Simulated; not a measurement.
We consider rutile GeO₂, described by BLYP (PAW).

Settings: plane-wave cutoff 520 eV, 8×8×12 k mesh (along the axes of the cell as run), Fermi–Dirac smearing 0.01 eV, scalar-relativistic PAW data made under PBE.

Shape and atoms are relaxed at each volume.

The direct gap at Γ against volume; x = 100 ln(V/10.037 Å³). One gap is withheld.

```tsv
V (Å³/atom)	x	gap (eV)
9.636	-4.08	?
9.836	-2.02	1.109
10.037	0.00	0.915
10.238	1.98	0.751
10.439	3.93	0.619
```

Problem. Fit a straight line to the rows shown, give the volume deformation potential and predict the withheld gap.

Solution. Means of the 4 rows: x̄ = 0.973, ȳ = 0.8485 eV. Σ(x − x̄)(y − ȳ) = -1.6212 and Σ(x − x̄)² = 19.663, so the slope is -0.0824 eV per unit of x, and dE_g/d ln V = -8.2 eV. At x = -4.08: 0.8485 + (-0.0824) × (-4.08 − (0.973)) = 1.265 eV. The run gives 1.329 eV, 0.064 eV above the line, as the curve bends the same way over all rows.

Measured, for comparison: band gap 4.68 eV (temperature not stated, not corrected to a static lattice, direct (forbidden), UV absorption; as tabulated in Mengle et al. (2019), arXiv:1905.10301).

Spin–orbit coupling is not included.

Note: the bulk modulus comes from volumes at which shape and atoms were relaxed.

The program is a quantum-chemistry and plane-wave code.
